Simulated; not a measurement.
BeS (zinc blende, F-43m), r²SCAN (plane waves, PAW), all energies at zero smearing, with the estimated change up to a 700 eV cutoff added, with one set of potentials and settings (totals compare only within such a set). Cell of 2 atoms (1 S, 1 Be): -1001.597 eV.

| element | reference phase | E (eV/atom) |
|---|---|---|
| S | P2/c, 32 atoms in the cell | -905.8156 |
| Be | P6_3/mmc, 2 atoms in the cell | -93.3347 |

Formation energy per atom, worked out: (-1001.597 − 1×(-905.8156) − 1×(-93.3347))/2 = -1.223 eV/atom (-118 kJ per mol of atoms), at 0 K, without zero-point energy or fitted corrections.

Measured, for comparison: ΔH_f (eV/atom) -1.21 [room temperature; 298 K; as given in Yubo Zhang, Daniil A. Kitchaev, Julia Yang et al., npj Computational Materials (2018), doi:10.1038/s41524-018-0065-z] against -1.22. The calculation is for a static lattice.

Symmetry was held in the r²SCAN relaxation; phonons on a q-mesh show no instability. The references are the lowest solids computed at this level, not always the standard phases.

Potentials: the later of the program's two PAW sets.
